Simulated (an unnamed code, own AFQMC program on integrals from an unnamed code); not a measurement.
# NH3+ (quartet): AFQMC on the coupled-cluster ladder, cc-pVDZ

How near does AFQMC come to the top of the ladder for NH3+ (quartet)?

Method: cc-pVDZ, frozen cores; program: unnamed code, Gaussian basis, and an in-house AFQMC program on its integrals; all values are calculated.

Plan: PBE (unrestricted); r2SCAN (unrestricted); PBE0 (unrestricted); B3LYP (unrestricted); wB97M-V (unrestricted); B2PLYP (unrestricted); CCSD(T) on UHF; CCSDT(Q) on UHF; Phaseless AFQMC, CISD trial on UHF; Phaseless AFQMC, single-determinant trial on UHF; Free-projection AFQMC, CISD trial on UHF; Phaseless AFQMC, first-order trial on UHF; Phaseless AFQMC, CISD trial on UHF; Phaseless AFQMC, CID trial on UHF.

## 1. The system

The geometry is a PBE0/def2-TZVP stationary point (not a proven minimum) of the parent state, kept for this charge and spin.

4 atoms, charge 1, spin multiplicity 4.

Atoms are counted from 1 here; the program's logs count them from 0.

Bond lengths: N1–H2 1.024 Å, N1–H3 1.024 Å, N1–H4 1.024 Å. Angles: H2–N1–H3 120.0°, H2–N1–H4 120.0°, H3–N1–H4 120.0°.

## 2. PBE (unrestricted)

in.yaml

```yaml
crystal:
  periodic: [false, false, false]
  atoms:
    - {symbol: N, position_ang: [0.000000, 0.000000, 0.000000]}
    - {symbol: H, position_ang: [1.024021, 0.013755, -0.000070]}
    - {symbol: H, position_ang: [-0.523923, 0.879946, -0.002762]}
    - {symbol: H, position_ang: [-0.500098, -0.893701, 0.002832]}
basis:
  gaussian: {orbitals: cc-pVDZ}
total_charge: 1
magnetization: {spin_polarized: true, initial_magnetization: 3}
hamiltonian: {xc: {name: PBE}}
output: {orbitals: {seedname: orbitals}}
```

The run is started by

```sh
$ dft run in.yaml --threads 1 --pin off --events-out ev --progress --plain --max-ram 1843MiB
```

Log:

```text
Functional definition: PBE
  name "PBE"
  cite "Perdew, Burke & Ernzerhof, Phys. Rev. Lett. 77, 3865 (1996) doi:10.1103/PhysRevLett.77.3865"
  parent pbe
  parameter kappa = 0.804
  parameter beta = 0.06672455060314922
  exchange = pbe_x(kappa = kappa, mu = beta*pi^2/3)
  correlation = pbe_c(beta = beta)
372 factors; their error is unknown
mean field evaluation 1: about -1508.4800 eV, gradient 3.0e1 eV
mean field evaluation 2: about -1508.5685 eV, gradient 2.9e1 eV
mean field evaluation 4: about -1512.4266 eV, gradient 1.2e0 eV
mean field evaluation 8: about -1512.4308 eV, gradient 2.1e-2 eV
mean field evaluation 16: about -1512.4308 eV, gradient 1.1e-5 eV
mean field evaluation 32: about -1512.4278 eV, gradient 5.6e-1 eV
mean field -1512.43080099 eV, -55.5808067739 hartree, gradient 1.5e-6 eV, S^2 3.752016; 5 other end points of the search recorded, 0 dependent functions left out
reference -1512.43082906 eV, -55.5808078056 hartree; 6, 3 occupied and 23, 26 virtual orbitals, 372 factors
Total energy: -1512.43082906 eV, -55.5808078056 hartree
```

It took 0.54 s on 1 thread of AMD EPYC 9R45 (Zen 5), shared host.

From the report: ⟨S²⟩ of the determinant 3.752 (pure quartet: 3.75).

## 3. r2SCAN (unrestricted)

Changes to in.yaml since step 2:

```diff
@@ -11,3 +11,2 @@
 magnetization: {spin_polarized: true, initial_magnetization: 3}
-hamiltonian: {xc: {name: PBE}}
-output: {orbitals: {seedname: orbitals}}
+hamiltonian: {xc: {name: r2SCAN}}
```

The command is unchanged.

Log:

```text
Functional definition: r2SCAN
  name "r2SCAN"
  cite "Furness, Kaplan, Ning, Perdew & Sun, J. Phys. Chem. Lett. 11, 8208 (2020) doi:10.1021/acs.jpclett.0c02405"
  cite "Furness, Kaplan, Ning, Perdew & Sun, J. Phys. Chem. Lett. 11, 9248 (2020) doi:10.1021/acs.jpclett.0c03077"
  parent r2scan
  parameter k0 = 0.174
  parameter k1 = 0.065
  parameter a1 = 4.9479
  exchange = r2scan_x(k0 = k0, k1 = k1, a1 = a1)
  correlation = r2scan_c
372 factors; their error is unknown
mean field evaluation 1: about -1510.2744 eV, gradient 2.6e1 eV
mean field evaluation 2: about -1511.1890 eV, gradient 2.3e1 eV
mean field evaluation 4: about -1513.4808 eV, gradient 1.1e0 eV
mean field evaluation 8: about -1513.4808 eV, gradient 2.5e-2 eV
mean field evaluation 16: about -1513.4808 eV, gradient 1.1e-4 eV
mean field evaluation 32: about -1513.4365 eV, gradient 1.1e-3 eV
mean field -1513.48077044 eV, -55.6193924397 hartree, gradient 3.9e-6 eV, S^2 3.754017; 4 other end points of the search recorded, 0 dependent functions left out
reference -1513.48077923 eV, -55.6193927626 hartree; 6, 3 occupied and 23, 26 virtual orbitals, 372 factors
Total energy: -1513.48077923 eV, -55.6193927626 hartree
```

Wall time 1.2 s (1 thread of AMD EPYC 9R45 (Zen 5), shared host).

From the report: ⟨S²⟩ of the determinant 3.754 (pure quartet: 3.75).

## 4. PBE0 (unrestricted)

Changes to in.yaml since step 3:

```diff
@@ -11,2 +11,3 @@
 magnetization: {spin_polarized: true, initial_magnetization: 3}
-hamiltonian: {xc: {name: r2SCAN}}
+hamiltonian: {xc: {name: PBE0}}
+output: {orbitals: {seedname: orbitals}}
```

Same command.

Log:

```text
Functional definition: PBE0
  name "PBE0"
  cite "Adamo & Barone, J. Chem. Phys. 110, 6158 (1999) doi:10.1063/1.478522"
  cite "Perdew, Burke & Ernzerhof, Phys. Rev. Lett. 77, 3865 (1996) doi:10.1103/PhysRevLett.77.3865"
  parent pbe
  parameter a = 0.25
  parameter kappa = 0.804
  parameter beta = 0.06672455060314922
  exchange = (1 - a)*pbe_x(kappa = kappa, mu = beta*pi^2/3) + a*exact_x
  correlation = pbe_c(beta = beta)
265 factors; integrals over basis functions are off by at most 1.5e-3 eV
mean field evaluation 1: about -1510.0761 eV, gradient 2.3e1 eV
mean field evaluation 2: about -1511.3080 eV, gradient 1.7e1 eV
mean field evaluation 4: about -1512.5285 eV, gradient 6.3e-1 eV
mean field evaluation 8: about -1512.5355 eV, gradient 1.5e-2 eV
mean field evaluation 16: about -1512.5355 eV, gradient 8.1e-5 eV
mean field evaluation 32: about -1512.5355 eV, gradient 6.6e-6 eV
mean field -1512.53553696 eV, -55.5846557500 hartree, gradient 6.6e-6 eV, S^2 3.752685; 3 other end points of the search recorded, 0 dependent functions left out
reference -1512.53555655 eV, -55.5846564699 hartree; 6, 3 occupied and 23, 26 virtual orbitals, 265 factors
Total energy: -1512.53555655 eV, -55.5846564699 hartree
```

Wall time 0.39 s (1 thread of AMD EPYC 9R45 (Zen 5), shared host).

From the report: ⟨S²⟩ of the determinant 3.753 (pure quartet: 3.75).

## 5. B3LYP (unrestricted)

Changes to in.yaml since step 4:

```diff
@@ -11,3 +11,2 @@
 magnetization: {spin_polarized: true, initial_magnetization: 3}
-hamiltonian: {xc: {name: PBE0}}
-output: {orbitals: {seedname: orbitals}}
+hamiltonian: {xc: {name: B3LYP}}
```

Launched as before.

Log:

```text
Functional definition: B3LYP
  name "B3LYP"
  cite "Stephens, Devlin, Chabalowski & Frisch, J. Phys. Chem. 98, 11623 (1994) doi:10.1021/j100096a001"
  cite "Becke, Phys. Rev. A 38, 3098 (1988) doi:10.1103/PhysRevA.38.3098"
  cite "Lee, Yang & Parr, Phys. Rev. B 37, 785 (1988) doi:10.1103/PhysRevB.37.785"
  cite "Vosko, Wilk & Nusair, Can. J. Phys. 58, 1200 (1980) doi:10.1139/p80-159"
  parameter a0 = 0.2
  parameter ax = 0.72
  parameter ac = 0.81
  exchange = (1 - a0 - ax)*slater_x + ax*b88_x + a0*exact_x
  correlation = (1 - ac)*vwn_rpa_c + ac*lyp_c
265 factors; integrals over basis functions are off by at most 1.5e-3 eV
mean field evaluation 1: about -1511.3529 eV, gradient 2.5e1 eV
mean field evaluation 2: about -1512.4837 eV, gradient 2.0e1 eV
mean field evaluation 4: about -1514.2883 eV, gradient 7.4e-1 eV
mean field evaluation 8: about -1514.2917 eV, gradient 8.0e-3 eV
mean field evaluation 16: about -1514.2917 eV, gradient 7.9e-5 eV
mean field evaluation 32: about -1514.2917 eV, gradient 5.8e-6 eV
mean field -1514.29171981 eV, -55.6491942792 hartree, gradient 1.2e-5 eV, S^2 3.752187; 3 other end points of the search recorded, 0 dependent functions left out
reference -1514.29189059 eV, -55.6492005552 hartree; 6, 3 occupied and 23, 26 virtual orbitals, 265 factors
Total energy: -1514.29189059 eV, -55.6492005552 hartree
```

Run time: 0.39 s. Hardware: 1 thread of AMD EPYC 9R45 (Zen 5), shared host.

From the report: ⟨S²⟩ of the determinant 3.752 (pure quartet: 3.75).

## 6. wB97M-V (unrestricted)

Changes to in.yaml since step 5:

```diff
@@ -11,2 +11,3 @@
 magnetization: {spin_polarized: true, initial_magnetization: 3}
-hamiltonian: {xc: {name: B3LYP}}
+hamiltonian: {xc: {name: wB97M-V}}
+output: {orbitals: {seedname: orbitals}}
```

Launched as before.

Log:

```text
Functional definition: wB97M-V
  name "wB97M-V"
  cite "Mardirossian & Head-Gordon, J. Chem. Phys. 144, 214110 (2016) doi:10.1063/1.4952647"
  cite "Becke, J. Chem. Phys. 107, 8554 (1997) doi:10.1063/1.475007"
  cite "Vydrov & Van Voorhis, J. Chem. Phys. 133, 244103 (2010) doi:10.1063/1.3521275"
  # Of w^i u^j: cxij and so on, Table III.
  parameter omega = 0.3/bohr
  parameter cx = 0.15
  parameter cx01 = 1.007
  parameter cx10 = 0.259
  parameter css00 = 0.443
  parameter css04 = -1.437
  parameter css10 = -4.535
  parameter css20 = -3.390
  parameter css43 = 4.278
  parameter cos00 = 1.000
  parameter cos10 = 1.358
  parameter cos20 = 2.924
  parameter cos21 = -8.812
  parameter cos60 = -1.390
  parameter cos61 = 9.142
  parameter b = 6.0
  parameter c = 0.01
  gx(w, u) = 1 - cx + cx01*u + cx10*w
  gss(w, u) = css00 + css04*u^4 + css10*w + css20*w^2 + css43*w^4*u^3
  gos(w, u) = cos00 + cos10*w + (cos20 + cos21*u)*w^2 + (cos60 + cos61*u)*w^6
  exchange = spin_sum(e_x_unif_sr(omega)*gx(b97_w, b97_u_x)) + cx*exact_x_sr(omega) + exact_x_lr(omega)
  correlation = spin_sum(e_c_pw_mod_same_spin*gss(b97_w, b97_u_same))
      + integral(e_c_pw_mod_opposite_spin*gos(b97_w_opposite, b97_u_opposite)) + vv10(b, c)
265 factors; integrals over basis functions are off by at most 1.5e-3 eV
90 factors; integrals over basis functions are off by at most 1.8e-6 eV
mean field evaluation 1: about -1511.5007 eV, gradient 1.9e1 eV
mean field evaluation 2: about -1512.7903 eV, gradient 9.2e0 eV
mean field evaluation 4: about -1513.1705 eV, gradient 4.2e-1 eV
mean field evaluation 8: about -1513.1787 eV, gradient 4.3e-2 eV
mean field evaluation 16: about -1513.2092 eV, gradient 5.5e-1 eV
mean field evaluation 32: about -1513.1819 eV, gradient 1.2e-1 eV
mean field -1513.24255754 eV, -55.6106382770 hartree, gradient 3.3e-6 eV, S^2 3.752639; 5 other end points of the search recorded, 0 dependent functions left out
reference -1513.24258203 eV, -55.6106391770 hartree; 6, 3 occupied and 23, 26 virtual orbitals, 265 factors
Total energy: -1513.24258203 eV, -55.6106391770 hartree
```

Wall time 2 s (1 thread of AMD EPYC 9R45 (Zen 5), shared host).

From the report: ⟨S²⟩ of the determinant 3.753 (pure quartet: 3.75).

## 7. B2PLYP (unrestricted)

Changes to in.yaml since step 6:

```diff
@@ -11,3 +11,3 @@
 magnetization: {spin_polarized: true, initial_magnetization: 3}
-hamiltonian: {xc: {name: wB97M-V}}
-output: {orbitals: {seedname: orbitals}}
+hamiltonian: {xc: {name: B2PLYP}}
+correlation: {electrons: outside_noble_gas}
```

The command is unchanged.

Log:

```text
Functional definition: B2PLYP
  name "B2PLYP"
  cite "Grimme, J. Chem. Phys. 124, 034108 (2006) doi:10.1063/1.2148954"
  cite "Becke, Phys. Rev. A 38, 3098 (1988) doi:10.1103/PhysRevA.38.3098"
  cite "Lee, Yang & Parr, Phys. Rev. B 37, 785 (1988) doi:10.1103/PhysRevB.37.785"
  parameter a = 0.53
  parameter c = 0.27
  exchange = (1 - a)*b88_x + a*exact_x
  correlation = (1 - c)*lyp_c + c*(mp2_os + mp2_ss)
265 factors; integrals over basis functions are off by at most 1.5e-3 eV
mean field evaluation 1: about -1509.8930 eV, gradient 1.8e1 eV
mean field evaluation 2: about -1509.8902 eV, gradient 1.8e1 eV
mean field evaluation 4: about -1511.4110 eV, gradient 1.0e0 eV
mean field evaluation 8: about -1511.4299 eV, gradient 5.0e-2 eV
mean field evaluation 16: about -1511.4300 eV, gradient 2.4e-5 eV
mean field evaluation 32: about -1511.4328 eV, gradient 1.1e-1 eV
mean field -1511.51204338 eV, -55.5470430547 hartree, gradient 1.3e-6 eV, S^2 3.753575; 4 other end points of the search recorded, 0 dependent functions left out
1 core orbitals not correlated: weight in the atoms' cores, before any rotation towards them, 1.000 or more for the frozen orbitals, at most 0.000 for the correlated occupied ones
reference -1511.51214316 eV, -55.5470467213 hartree; 5, 2 occupied and 23, 26 virtual orbitals, 265 factors
second order -4.04350817 eV of doubles, -0.00000000 eV of singles
Total energy: -1512.60389036 eV, -55.5871676911 hartree
```

Wall time 0.51 s (1 thread of AMD EPYC 9R45 (Zen 5), shared host).

From the report: ⟨S²⟩ of the determinant 3.754 (pure quartet: 3.75).

## 8. CCSD(T) on UHF

Changes to in.yaml since step 7:

```diff
@@ -11,3 +11,2 @@
 magnetization: {spin_polarized: true, initial_magnetization: 3}
-hamiltonian: {xc: {name: B2PLYP}}
-correlation: {electrons: outside_noble_gas}
+correlation: {method: ccsd_t, electrons: outside_noble_gas, hamiltonian_folder: ham}
```

Same command.

Log:

```text
Functional definition: HF
  name "HF"
  cite "Fock, Z. Phys. 61, 126 (1930) doi:10.1007/BF01340294"
  parent pbe
  exchange = exact_x
  correlation = 0
265 factors; integrals over basis functions are off by at most 1.5e-3 eV
mean field evaluation 1: about -1505.2316 eV, gradient 1.2e1 eV
mean field evaluation 2: about -1505.2309 eV, gradient 1.2e1 eV
mean field evaluation 4: about -1506.0637 eV, gradient 1.3e0 eV
mean field evaluation 8: about -1506.1130 eV, gradient 4.1e-2 eV
mean field evaluation 16: about -1506.1130 eV, gradient 5.1e-4 eV
mean field evaluation 32: about -1505.9939 eV, gradient 3.4e0 eV
mean field evaluation 64: about -1506.3010 eV, gradient 1.9e0 eV
mean field evaluation 96: about -1504.1731 eV, gradient 2.0e-2 eV
mean field evaluation 128: about -1506.4253 eV, gradient 2.0e-2 eV
mean field evaluation 160: about -1503.0267 eV, gradient 4.0e-2 eV
mean field evaluation 192: about -1506.4253 eV, gradient 9.2e-4 eV
mean field evaluation 224: about -1503.0656 eV, gradient 9.6e-3 eV
mean field -1506.42530858 eV, -55.3601089986 hartree, gradient 1.7e-6 eV, S^2 3.758211; 9 other end points of the search recorded, 0 dependent functions left out
determinant -1506.42530858 eV, -55.3601089986 hartree, with singles and doubles -1510.28483094 eV, -55.5019438292 hartree
determinant -1506.11297264 eV, -55.3486308644 hartree, with singles and doubles -1510.27512833 eV, -55.5015872649 hartree
determinant -1504.17219499 eV, -55.2773086014 hartree, with singles and doubles -1508.69396459 eV, -55.4434805693 hartree
determinant -1503.06555837 eV, -55.2366404557 hartree, with singles and doubles -1506.61028103 eV, -55.3669066108 hartree
determinant -1503.02616747 eV, -55.2351928668 hartree, with singles and doubles -1506.92310364 eV, -55.3784026296 hartree
determinant -1506.42530858 eV, -55.3601089986 hartree, with singles and doubles -1510.29187355 eV, -55.5022026405 hartree
determinant -1506.11297264 eV, -55.3486308644 hartree, with singles and doubles -1510.27608258 eV, -55.5016223328 hartree
1 core orbitals not correlated: weight in the atoms' cores, before any rotation towards them, 1.000 or more for the frozen orbitals, at most 0.000 for the correlated occupied ones
reference -1506.42530858 eV, -55.3601089986 hartree; 5, 2 occupied and 23, 26 virtual orbitals, 265 factors
second order -3.17971617 eV of doubles, -0.00000000 eV of singles
cycle   1  -3.86656535 eV  change   -3.7e-7 eV  update   1.5e-6
perturbative correction -0.09978955 eV, -0.0036671985 hartree
Total energy: -1510.39166348 eV, -55.5058698526 hartree
```

Run time: 0.54 s. Hardware: 1 thread of AMD EPYC 9R45 (Zen 5), shared host.

From the report: ⟨S²⟩ of the determinant 3.758 (pure quartet: 3.75); correlation -3.9664 eV; T1 0.057; largest double amplitude 0.11.

This run also writes the integrals to the folder ham.

## 9. CCSDT(Q) on UHF

Changes to in.yaml since step 8:

```diff
@@ -11,2 +11,2 @@
 magnetization: {spin_polarized: true, initial_magnetization: 3}
-correlation: {method: ccsd_t, electrons: outside_noble_gas, hamiltonian_folder: ham}
+correlation: {method: ccsdt_q, electrons: outside_noble_gas}
```

Same command.

Log:

```text
Functional definition: HF
  name "HF"
  cite "Fock, Z. Phys. 61, 126 (1930) doi:10.1007/BF01340294"
  parent pbe
  exchange = exact_x
  correlation = 0
520 factors; integrals over basis functions are off by at most 1.4e-7 eV
mean field evaluation 1: about -1505.2316 eV, gradient 1.2e1 eV
mean field evaluation 2: about -1505.2309 eV, gradient 1.2e1 eV
mean field evaluation 4: about -1506.0637 eV, gradient 1.3e0 eV
mean field evaluation 8: about -1506.1131 eV, gradient 4.1e-2 eV
mean field evaluation 16: about -1506.1130 eV, gradient 5.1e-4 eV
mean field evaluation 32: about -1505.9939 eV, gradient 3.4e0 eV
mean field evaluation 64: about -1505.6206 eV, gradient 5.5e0 eV
mean field evaluation 96: about -1504.1664 eV, gradient 6.5e-1 eV
mean field evaluation 128: about -1506.4257 eV, gradient 7.4e-2 eV
mean field evaluation 160: about -1503.0270 eV, gradient 2.0e-1 eV
mean field evaluation 192: about -1506.4253 eV, gradient 7.6e-3 eV
mean field evaluation 224: about -1503.0657 eV, gradient 3.0e-2 eV
mean field evaluation 256: about -1503.0263 eV, gradient 2.0e-4 eV
mean field -1506.42533219 eV, -55.3601098662 hartree, gradient 2.0e-6 eV, S^2 3.758211; 9 other end points of the search recorded, 0 dependent functions left out
determinant -1506.42533219 eV, -55.3601098662 hartree, with singles and doubles -1510.28483329 eV, -55.5019439154 hartree
determinant -1506.11298303 eV, -55.3486312464 hartree, with singles and doubles -1510.27512939 eV, -55.5015873038 hartree
determinant -1504.17228228 eV, -55.2773118092 hartree, with singles and doubles -1508.69402756 eV, -55.4434828834 hartree
determinant -1503.06565160 eV, -55.2366438819 hartree, with singles and doubles -1506.61026555 eV, -55.3669060417 hartree
determinant -1503.02625763 eV, -55.2351961802 hartree, with singles and doubles -1506.92317240 eV, -55.3784051563 hartree
determinant -1506.42533219 eV, -55.3601098662 hartree, with singles and doubles -1510.29187655 eV, -55.5022027507 hartree
determinant -1506.11298303 eV, -55.3486312464 hartree, with singles and doubles -1510.27608340 eV, -55.5016223629 hartree
1 core orbitals not correlated: weight in the atoms' cores, before any rotation towards them, 1.000 or more for the frozen orbitals, at most 0.000 for the correlated occupied ones
reference -1506.42533219 eV, -55.3601098662 hartree; 5, 2 occupied and 23, 26 virtual orbitals, 520 factors
second order -3.17970945 eV of doubles, -0.00000000 eV of singles
cycle   1  -3.60481219 eV  change   -4.3e-1 eV  update   5.0e-2
cycle   2  -3.86375723 eV  change   -2.6e-1 eV  update   3.1e-2
cycle   3  -3.89376188 eV  change   -3.0e-2 eV  update   2.4e-2
cycle   4  -3.93661264 eV  change   -4.3e-2 eV  update   1.9e-2
cycle   5  -3.96239631 eV  change   -2.6e-2 eV  update   1.2e-2
cycle   6  -3.97099695 eV  change   -8.6e-3 eV  update   8.3e-3
cycle   7  -3.98745244 eV  change   -1.6e-2 eV  update   6.6e-3
cycle   8  -4.00520356 eV  change   -1.8e-2 eV  update   4.6e-3
cycle   9  -4.01110202 eV  change   -5.9e-3 eV  update   2.0e-3
cycle  10  -4.01547888 eV  change   -4.4e-3 eV  update   7.0e-4
cycle  11  -4.01482209 eV  change    6.6e-4 eV  update   2.3e-4
cycle  12  -4.01487563 eV  change   -5.4e-5 eV  update   8.7e-5
cycle  13  -4.01492321 eV  change   -4.8e-5 eV  update   3.0e-5
cycle  14  -4.01491988 eV  change    3.3e-6 eV  update   1.1e-5
cycle  15  -4.01493084 eV  change   -1.1e-5 eV  update   4.8e-6
cycle  16  -4.01493095 eV  change   -1.1e-7 eV  update   1.3e-6
cycle  17  -4.01493024 eV  change    7.0e-7 eV  update   5.5e-7
cycle  18  -4.01492961 eV  change    6.3e-7 eV  update   2.0e-7
perturbative correction -0.00664783 eV, -0.0002443033 hartree
Total energy: -1510.44690963 eV, -55.5079001113 hartree
```

It took 2.2 s on 1 thread of AMD EPYC 9R45 (Zen 5), shared host.

From the report: ⟨S²⟩ of the determinant 3.758 (pure quartet: 3.75); correlation -4.0216 eV; T1 0.075; largest double amplitude 0.22.

## 10. Phaseless AFQMC, CISD trial on UHF

It reads the integrals that the CCSD(T) run on this determinant wrote.

The run is started by

```sh
$ afqmc ham --method phaseless --trial cisd --walkers 70 --populations 1 --least-time 40 --time-step 0.005 --steps-per-block 50 --equilibration-blocks 28 --max-blocks 300 --target-error 0.00032 --factor-cut 1e-05 --start spin_pure --seed 6790 --release-times 0.24,0.51,0.99,1.62,2.4 --release-step 0.03 --release-every 4 --taylor-order 6
```

Log:

```text
orbitals 28  electrons 5 2  factors 210 of 265
reference energy -55.36010900 Eh
CCSD correlation -0.14209373 Eh in 14 cycles, weight of the determinant in the CISD state 0.8916
energy of the start -55.502100 Eh
 block  time / (1/Eh)  mean weight  energy / Eh
     1     0.250  1.0001  -55.502121
     2     0.500  1.0002  -55.502655
     3     0.750  0.9985  -55.503951
     4     1.000  1.0004  -55.503539
     5     1.250  0.9991  -55.507222
     6     1.500  0.9982  -55.505972
     7     1.750  1.0005  -55.507100
     8     2.000  1.0011  -55.505626
     9     2.250  0.9995  -55.504331
    10     2.500  0.9986  -55.506859
    17     4.250  1.0015  -55.506163
    25     6.250  1.0021  -55.506562
    33     8.250  1.0000  -55.507391
    41    10.250  1.0012  -55.506248
    49    12.250  0.9997  -55.508480
    57    14.250  0.9987  -55.515146
    65    16.250  1.0012  -55.508813
    73    18.250  0.9991  -55.502989
    81    20.250  1.0017  -55.509550
    89    22.250  0.9996  -55.511256
    97    24.250  0.9986  -55.511109
   105    26.250  0.9983  -55.504631
   113    28.250  1.0009  -55.507317
   121    30.250  1.0013  -55.507459
   129    32.250  1.0010  -55.507279
   137    34.250  1.0007  -55.501758
   145    36.250  0.9980  -55.505186
   153    38.250  1.0006  -55.503112
   161    40.250  1.0004  -55.511308
   169    42.250  0.9984  -55.509736
   177    44.250  0.9977  -55.508038
   185    46.250  0.9998  -55.509784
   193    48.250  1.0030  -55.510695
   201    50.250  1.0004  -55.504478
   209    52.250  1.0017  -55.506926
   217    54.250  1.0015  -55.517075
   225    56.250  0.9991  -55.506615
   233    58.250  1.0016  -55.507823
   241    60.250  1.0019  -55.506705
   249    62.250  1.0004  -55.504721
   257    64.250  1.0003  -55.506061
   265    66.250  1.0019  -55.509863
   273    68.250  0.9991  -55.510915
   281    70.250  0.9976  -55.508930
   289    72.250  0.9977  -55.508362
   297    74.250  0.9996  -55.510808
   305    76.250  1.0007  -55.508436
   313    78.250  0.9992  -55.503199
   321    80.250  0.9997  -55.505134
blocks merged  error / Eh  count
     1  0.000170  300
     2  0.000207  150
     4  0.000257  75
     8  0.000321  37
    16  0.000357  18
    32  0.000417  9
released: time / (1/Eh)  energy / Eh  error  mean overlap
  0.24  -55.507516  0.000384  1.0006
  0.51  -55.507940  0.000398  0.9982
  0.99  -55.508069  0.000405  0.9920
  1.62  -55.507442  0.000452  1.0007
  2.40  -55.507693  0.000490  0.9973
energy -55.507701 +/- 0.000357 Eh
```

Energy -1510.4415 ± 0.0097 eV. Caveats: constraint bias not in the error.

[end of part 1 of 2]
